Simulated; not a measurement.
CoSi2 (fluorite or antifluorite type, Fm-3m), the unnamed program at the r²SCAN level (PAW), all energies at zero smearing, with the estimated change up to a 700 eV cutoff added, with one set of potentials and settings (totals compare only within such a set). Cell of 3 atoms (1 Co, 2 Si): -6410.888 eV.

| element | reference phase | E (eV/atom) |
|---|---|---|
| Co | Fm-3m, 1 atoms in the cell, spin-polarised | -5131.5563 |
| Si | Fd-3m, 2 atoms in the cell | -639.0665 |

Formation energy per atom, worked out: (-6410.888 − 1×(-5131.5563) − 2×(-639.0665))/3 = -0.400 eV/atom (-39 kJ per mol of atoms), at 0 K, without zero-point energy or fitted corrections.

Measured, for comparison: ΔH_f (eV/atom) -0.36 [room temperature; 298 K; as given in Amanda Wang, Ryan Kingsbury, Matthew McDermott et al., Scientific Reports (2021), doi:10.1038/s41598-021-94550-5] against -0.40. The calculation is for a static lattice.

Symmetry was held in the r²SCAN relaxation. No spin polarisation was allowed. The references are the lowest solids computed at this level, not always the standard phases.

Potentials: the earlier of the program's two PAW sets. The files were generated under PBE; for other functionals the program regenerates the frozen cores, and for LDA and PBEsol the local potential too.
